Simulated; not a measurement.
Data sheet: TlCl (DFT)

TlCl:
```cif
data_ClTl
_chemical_formula_sum 'Tl1 Cl1'
_space_group_name_H-M_alt 'P 1'
_space_group_IT_number 1
_cell_length_a 3.89974
_cell_length_b 3.89974
_cell_length_c 3.89974
_cell_angle_alpha 90.000
_cell_angle_beta 90.000
_cell_angle_gamma 90.000
loop_
_space_group_symop_operation_xyz
  'x, y, z'
loop_
_atom_site_label
_atom_site_type_symbol
_atom_site_fract_x
_atom_site_fract_y
_atom_site_fract_z
_atom_site_occupancy
Tl1 Tl 0.00000 0.00000 0.00000 1
Cl1 Cl 0.50000 0.50000 0.50000 1
```

Space group Pm-3m (No. 221), CsCl type; conventional cell a = b = c = 3.8997 Å, α = β = γ = 90.00°.

Method: PBE (plane waves, PAW). The cell and atoms are relaxed at this level. Other levels are named where they apply.

Cell and energy:

- Volume per atom = 29.65 Å³
- Density = 6.71 g/cm³
- Formation energy from the elements (no fitted shifts) = -0.98 eV/atom

Electronic structure:

- Band gap = 2.20 eV (direct)
- Valence-band maximum = at X
- Conduction-band minimum = at X (3 equivalent valleys)
- Electron effective mass = 0.18, 0.31, 0.31 mₑ (principal values)
- Hole effective mass = 0.31, 0.64, 0.64 mₑ (principal values)

Mechanics:

* **Bulk modulus (Birch–Murnaghan fit)**: 22.1 GPa
* **Pressure derivative B′**: 5.1

Measured values beside these (the calculation is for a static lattice, so differences also hold thermal and zero-point effects unless the basis says static lattice):

| quantity | measured | PBE | basis and source |
|---|---|---|---|
| ΔH_f (eV/atom) | -1.06 | -0.98 | room temperature; 298 K; as given in Amanda Wang, Ryan Kingsbury, Matthew McDermott et al., Scientific Reports (2021), doi:10.1038/s41598-021-94550-5 |

The cell was relaxed with PBE under the symmetry of its start. The references are the lowest solids computed at this level, not always the standard phases (solids in place of the gases). Spin–orbit coupling is left out wherever it is not named.

Potentials: the later of the program's two PAW sets.
